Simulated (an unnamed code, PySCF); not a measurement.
For zinc-blende AlAs, LDA (plane waves, PAW; the unnamed code) gives:

| Item | Result |
|---|---|
| lattice constant a | 5.629 Å |
| bulk modulus B0 | 75.5 GPa |
| cohesive energy | 4.47 eV/atom |

Question: What does MP2 (GTH pseudopotentials, Gaussian basis; PySCF) give for the same quantities?

Answer: 
- lattice constant a: 5.62 ± 0.02 Å (the same as LDA's within this numerical uncertainty)
- bulk modulus: 82.1 GPa (grows by 8.7 %)
- cohesive energy: 4.19 eV/atom (shrinks by 0.28 eV/atom; numerical uncertainty 0.12 eV/atom)

For comparison: lattice constant a 5.649 Å (measured, static lattice: zero-point anharmonic expansion removed; as tabulated in Mejia-Rodriguez and Trickey (2018), arXiv:1807.09216); bulk modulus 75 GPa (measured, 0 K value with the zero-point phonon effect removed; as tabulated in Mejia-Rodriguez and Trickey (2018), arXiv:1807.09216); cohesive energy 3.82 eV/atom (measured, static lattice: zero-point vibration energy added, sources range from 3.82 to 4.00; as tabulated in Mejia-Rodriguez and Trickey (2018), arXiv:1807.09216).

Changes are worked out from the printed values.

Unless a cell is named, each level is at its own relaxed cell (LDA 22.30, MP2 22.19 Å³/atom).

The unnamed code's density-functional and Hartree–Fock values are scalar-relativistic unless marked +SOC, with PAW data made under PBE.
